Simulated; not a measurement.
According to LDA in a plane-wave PAW code, NaI in the rock salt structure (Fm-3m) relaxes to a = 6.260 Å. Na has 6 nearest neighbours from 3.13 Å (octahedral); I has 6 nearest neighbours from 3.13 Å (octahedral). Against the elements it lies at -1.27 eV/atom, with no fitted shifts.

It is gapped at this level: 3.62 eV (direct). The valence maximum lies at Γ and the conduction minimum at Γ. The electron mass is 0.24 mₑ (isotropic).

An equation-of-state fit gives a bulk modulus of 20.8 GPa. The relaxed-ion elastic constants in GPa are C11 = 44.4, C12 = 9.0, C44 = 7.6. The elastic constants imply a Debye temperature near 173 K. Perturbation theory gives ε∞ = 3.63. Letting the ions move raises it to ε0 = 6.89. Born charges are Na +1.16, I -1.16 e. The phonon dispersion is stable (no imaginary branch). Without the LO–TO term the highest mode at Γ lies at 131 cm⁻¹.

Measured, for comparison: gap (eV) 5.90 [temperature not stated; as given in arXiv:2211.14644] against 3.62 (no spin–orbit coupling); a (Å) 6.409 [0 K or low temperature; as given in Klaus Doll, Hermann Stoll, Physical review. B, Condensed matter (1998), arXiv:cond-mat/9801031] against 6.260; B₀ (GPa) 17.9 [0 K or low temperature; 4 K; as given in Klaus Doll, Hermann Stoll, Physical review. B, Condensed matter (1998), arXiv:cond-mat/9801031] against 20.8. The calculation is for a static lattice.

The cell was relaxed with LDA under the symmetry of its start. The references are the lowest solids computed at this level, not always the standard phases. Scalar-relativistic: spin–orbit coupling is off unless named, which matters more the heavier the elements.

Potentials: the later of the program's two PAW sets.
